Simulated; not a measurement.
## fcc Ir, work function of the (100) face

Reference value: 5.96 eV (measured, temperature not stated; as tabulated in Tran et al. (2019), arXiv:1902.07811).

```csv
level (code),value (eV),difference (eV)
LDA,5.90,-0.060
PBE,5.55,-0.41
PBEsol,5.67,-0.29
```

Closest of these to the reference: LDA (-0.060 eV). PBE (-0.41 eV) misses by most. Within 0.3 eV: LDA, PBEsol.

Density-functional levels without +SOC have no spin–orbit coupling. Computed faces are unreconstructed, whereas clean Ir(100) rebuilds its top layer into a quasi-hexagonal one, so part of each difference may come from the surface structure and not from the functional. Each level is taken at its own relaxed cell. The program's density-functional and Hartree–Fock values are scalar-relativistic unless marked +SOC, with PAW data made under PBE.

Differences are worked out from the printed values.

The program is a quantum-chemistry and plane-wave code.
